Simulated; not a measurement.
In DFT-PBE with PAW potentials, Cu$_{3}$Au in the Cu3Au type structure (Pm-3m) relaxes to a = 3.781 Å. Cu has 12 nearest neighbours from 2.67 Å (cuboctahedral); Au has 12 nearest neighbours from 2.67 Å (cuboctahedral). Against the elements it lies at -0.043 eV/atom, with no fitted shifts.

Electronic character: metallic (no gap). Gap from PBE with spin–orbit coupling: none (metallic).

The bulk modulus is 141 GPa. The relaxed-ion elastic constants in GPa are C11 = 180, C12 = 123, C44 = 64.5. The elastic constants imply a Debye temperature near 278 K. The highest mode at Γ lies at 205 cm⁻¹. Bader charges are Cu +0.18, Au -0.53 e.

Measured, for comparison: a (Å) 3.750 [temperature not stated; as given in Niraj K. Nepal, Santosh Adhikari, Jefferson E. Bates et al., Physical review. B. (2019), arXiv:1905.09348] against 3.781; ΔH_f (eV/atom) -0.07 [room temperature; 320 K; as given in Niraj K. Nepal, Santosh Adhikari, Jefferson E. Bates et al., Physical review. B. (2019), arXiv:1905.09348] against -0.04. The calculation is for a static lattice.

The cell was relaxed with PBE under the symmetry of its start; of distortions, only those at the zone centre were tested. The run is not spin-polarised. As this level gives no gap, shear constants depend on the k-mesh and smearing (Fermi–Dirac, 0.1 eV here). As this level gives no gap, phonon frequencies hold no LO–TO term and depend on the k-mesh and smearing (Fermi–Dirac, 0.1 eV here). The references are the lowest solids computed at this level, not always the standard phases. Spin–orbit coupling is left out wherever it is not named.

Potentials: the later of the program's two PAW sets.
